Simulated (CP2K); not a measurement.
# B3LYP/6-31G(d) (spherical functions) run of HCN (hydrogen cyanide)

What is the vertical singlet–triplet gap of HCN (hydrogen cyanide) at B3LYP/6-31G* (spherical functions)? 

The calculation is run with CP2K 2026.2.

7 further runs of the same task are left out: 6 that didn't finish, 1 set aside as unsound or not needed.

**Measured values to compare with.**

NIST CCCBDB quotes, for the gas: dipole moment 2.98 D.

The results are compared with them further down.

### 1 The structure to begin with

The species is HCN (3 atoms), meant as a singlet with charge 0. SMILES: `C#N`. The shape is that of a PBE0-D4/def2-TZVP optimisation.

Bond lengths: C1–N2 1.146 Å, C1–H3 1.069 Å. Angles: N2–C1–H3 180.0°.

### 2 The energy at B3LYP/6-31G(d) (spherical functions)

Input file job.inp:

```
&GLOBAL
    PROJECT job
    RUN_TYPE ENERGY
    PRINT_LEVEL MEDIUM
&END GLOBAL
&FORCE_EVAL
    METHOD Quickstep
    &DFT
        BASIS_SET_FILE_NAME ./6_31gs.basis
        POTENTIAL_FILE_NAME POTENTIAL
        &QS
            METHOD GAPW
            EPS_DEFAULT 1.0E-10
        &END QS
        &MGRID
            CUTOFF 280
            REL_CUTOFF 50
            NGRIDS 4
        &END MGRID
        &POISSON
            PERIODIC NONE
            POISSON_SOLVER MULTIPOLE
        &END POISSON
        &SCF
            SCF_GUESS ATOMIC
            EPS_SCF 1.0E-07
            MAX_SCF 150
            ADDED_MOS 3
            &DIAGONALIZATION
                ALGORITHM STANDARD
            &END DIAGONALIZATION
            &MIXING
                METHOD DIRECT_P_MIXING
                ALPHA 0.4
            &END MIXING
        &END SCF
        &XC
            &XC_FUNCTIONAL
                &HYB_GGA_XC_B3LYP
                &END HYB_GGA_XC_B3LYP
            &END XC_FUNCTIONAL
            &HF
                FRACTION 0.2
                &SCREENING
                    EPS_SCHWARZ 1.0E-10
                &END SCREENING
                &MEMORY
                    MAX_MEMORY 1050
                &END MEMORY
            &END HF
        &END XC
        &PRINT
            &MOMENTS
                PERIODIC F
                REFERENCE COM
                MAX_MOMENT 1
            &END MOMENTS
            &MO ON
                ENERGIES T
                OCCUPATION_NUMBERS T
                NDIGITS 6
                &EACH
                    QS_SCF 0
                &END EACH
                ADD_LAST NUMERIC
            &END MO
            &LOWDIN ON
            &END LOWDIN
            &HIRSHFELD OFF
            &END HIRSHFELD
        &END PRINT
    &END DFT
    &SUBSYS
        &CELL
            ABC 7.5 9.1 7.5
            PERIODIC NONE
        &END CELL
        &COORD
            C      3.741600     4.513400     3.741550
            N      3.999200     5.598800     4.002350
            H      3.500800     3.501200     3.497650
        &END COORD
        &KIND C
            BASIS_SET 6-31Gs
            POTENTIAL ALL
            LEBEDEV_GRID 194
            RADIAL_GRID 100
        &END KIND
        &KIND N
            BASIS_SET 6-31Gs
            POTENTIAL ALL
            LEBEDEV_GRID 194
            RADIAL_GRID 100
        &END KIND
        &KIND H
            BASIS_SET 6-31Gs
            POTENTIAL ALL
            LEBEDEV_GRID 194
            RADIAL_GRID 100
        &END KIND
    &END SUBSYS
&END FORCE_EVAL
```

The run is started by

```console
$ OMP_NUM_THREADS=1 cp2k.psmp -i job.inp -o job.out
```

What it wrote:

```text
CP2K| version string:                                       CP2K version 2026.2
[...]
 GLOBAL| Method name                                                        CP2K
[...]
 GLOBAL| Run type                                                         ENERGY
[...]
 DFT| Spin restricted Kohn-Sham (RKS) calculation                            RKS
 DFT| Multiplicity                                                             1
[...]
 DFT| Charge                                                                   0
[...]
 FUNCTIONAL| HYB_GGA_XC_B3LYP:
[...]
 QS| Method:                                                                GAPW
[...]
 QS| Density cutoff [a.u.]:                                                140.0
[...]
 QS| Relative density cutoff [a.u.]:                                        25.0
[...]
                             - Atoms:                                          3
[...]
                             - Spherical basis functions:                     30
[...]
 Number of electrons:                                                         14
[...]
     1 P_Mix/Diag. 0.40E+00    1.0     0.53845308       -93.6286448102 -9.36E+01
[...]
    13 DIIS/Diag.  0.15E-06    0.4     0.00000006       -93.4194343046 -3.55E-13
  *** SCF run converged in    13 steps ***
[...]
  Overlap energy of the core charge distribution:               0.00003587409607
  Self energy of the core charge distribution:                -78.32279732110520
  Core Hamiltonian energy:                                    -14.41086887264929
  Hartree energy:                                              29.11568202378679
  Exchange-correlation energy:                                 -3.86408118684227
  Hartree-Fock Exchange energy:                                -2.41312897928232
[...]
                     Mulliken Population Analysis
 #  Atom  Element  Kind  Atomic population                           Net charge
       1     C        1          5.983993                              0.016007
       2     N        2          7.261384                             -0.261384
       3     H        3          0.754622                              0.245378
 # Total charge                             14.000000                  0.000000
[...]
  Dipole moment [Debye]
    X= -0.6573320E+00 Y= -0.2752158E+01 Z= -0.6656354E+00  Total=      2.9068073
 ENERGY| Total FORCE_EVAL ( QS ) energy [hartree]            -93.419434304619884
[...]
```

It took 6.9 s on 1 thread of Arm Neoverse V2, shared host; peak memory 0.35 GiB.

### 3 The triplet

Input file gas.inp:

```
&FORCE_EVAL
  METHOD Quickstep
  &DFT
    BASIS_SET_FILE_NAME ./6_31gs.basis
    POTENTIAL_FILE_NAME POTENTIAL
    MULTIPLICITY 3
    LSD T
    # Quickstep
    &QS
      METHOD GAPW
      EPS_DEFAULT 1.0E-10
    &END
    # plane-wave cutoff in Ry
    &MGRID
      CUTOFF 280
      REL_CUTOFF 50
      NGRIDS 4
    &END
    &POISSON
      PERIODIC NONE
      POISSON_SOLVER MULTIPOLE
    &END
    &SCF
      SCF_GUESS ATOMIC
      EPS_SCF 1.0E-06
      MAX_SCF 40
      &OT
        MINIMIZER DIIS
        PRECONDITIONER FULL_ALL
      &END
      &OUTER_SCF
        EPS_SCF 1.0E-06
        MAX_SCF 8
      &END
    &END
    &XC
      &XC_FUNCTIONAL
        &HYB_GGA_XC_B3LYP
        &END
      &END
      # exact exchange
      &HF
        FRACTION 0.2
        &SCREENING
          EPS_SCHWARZ 1.0E-10
        &END
        &MEMORY
          MAX_MEMORY 1050
        &END
      &END
    &END
    # extra output
    &PRINT
      &MOMENTS
        PERIODIC F
        REFERENCE COM
        MAX_MOMENT 1
      &END
      &MO_CUBES
        NLUMO 1
        NHOMO -1
        WRITE_CUBE F
      &END
      &LOWDIN ON
      &END
      &HIRSHFELD OFF
      &END
    &END
  &END
  &SUBSYS
    &CELL
      ABC 7.5 9.1 7.5
      PERIODIC NONE
    &END
    &COORD
      C     -0.005600    -0.024400    -0.005600
      N      0.252000     1.061000     0.255200
      H     -0.246400    -1.036600    -0.249500
    &END
    &TOPOLOGY
      &CENTER_COORDINATES
      &END
    &END
    &KIND C
      BASIS_SET 6-31Gs
      POTENTIAL ALL
      LEBEDEV_GRID 194
      RADIAL_GRID 100
    &END
    &KIND N
      BASIS_SET 6-31Gs
      POTENTIAL ALL
      LEBEDEV_GRID 194
      RADIAL_GRID 100
    &END
    &KIND H
      BASIS_SET 6-31Gs
      POTENTIAL ALL
      LEBEDEV_GRID 194
      RADIAL_GRID 100
    &END
  &END
&END

&GLOBAL
  PROJECT gas
  RUN_TYPE ENERGY
  PRINT_LEVEL MEDIUM
&END
```

The run is started by

```console
$ OMP_NUM_THREADS=1 cp2k.psmp gas.inp > gas.out
```

What it wrote:

```text
CP2K| version string:                                       CP2K version 2026.2
[...]
 GLOBAL| Method name                                                        CP2K
[...]
 GLOBAL| Run type                                                         ENERGY
[...]
 DFT| Spin unrestricted (spin-polarized) Kohn-Sham calculation               UKS
 DFT| Multiplicity                                                             3
[...]
 DFT| Charge                                                                   0
[...]
 FUNCTIONAL| HYB_GGA_XC_B3LYP:
[...]
 QS| Method:                                                                GAPW
[...]
 QS| Density cutoff [a.u.]:                                                140.0
[...]
 QS| Relative density cutoff [a.u.]:                                        25.0
[...]
                             - Atoms:                                          3
[...]
                             - Spherical basis functions:                     30
[...]
 Number of electrons:                                                          8
[...]
     1 OT DIIS     0.15E+00    1.3     0.26743839       -87.2976853807 -8.73E+01
[...]
     9 OT DIIS     0.15E+00    0.8     0.00000086       -93.1672063874 -3.21E-10
  *** SCF run converged in     9 steps ***
[...]
  Overlap energy of the core charge distribution:               0.00003587409607
  Self energy of the core charge distribution:                -78.32279732110520
  Core Hamiltonian energy:                                    -13.99258755463917
  Hartree energy:                                              28.96845241097298
  Exchange-correlation energy:                                 -3.90481822893467
  Hartree-Fock Exchange energy:                                -2.43631021320530
[...]
                     Mulliken Population Analysis
 #  Atom  Element  Kind  Atomic population (alpha,beta) Net charge  Spin moment
       1     C        1         3.539755     2.470867    -0.010622     1.068887
       2     N        2         4.117771     3.121859    -0.239630     0.995912
       3     H        3         0.342474     0.407274     0.250252    -0.064800
 # Total charge and spin        8.000000     6.000000     0.000000     2.000000
[...]
  Dipole moment [Debye]
    X= -0.5583109E+00 Y= -0.2339417E+01 Z= -0.5655337E+00  Total=      2.4707102
[...]
 HOMO - LUMO gap [eV] :    3.686089
 ENERGY| Total FORCE_EVAL ( QS ) energy [hartree]            -93.167206387411426
[...]
```

Wall time 41 s (1 thread of Arm Neoverse V2, shared host); peak memory 0.41 GiB.

### 4 Summary of results

At B3LYP/6-31G* (spherical functions):

```
                                        quantity         value
                           singlet: total energy  -93.41943 Eh
                          singlet: dipole moment        2.91 D
                            singlet: HOMO energy      -9.82 eV
                            singlet: LUMO energy       0.69 eV
                          singlet: HOMO–LUMO gap      10.51 eV
                           triplet: total energy  -93.16721 Eh
                          triplet: dipole moment        2.47 D
     triplet: HOMO energy (highest over α and β)      -3.08 eV
                                   triplet: ⟨S²⟩         2.005
vertical energy of the triplet above the singlet      6.863 eV
```

What this shows: At this shape the triplet lies 6.86 eV (662 kJ/mol) above the singlet. At B3LYP/6-31G*: The measured dipole moment is 2.98 D (NIST CCCBDB); the computed value is 0.07 D (2.5 %) too low.
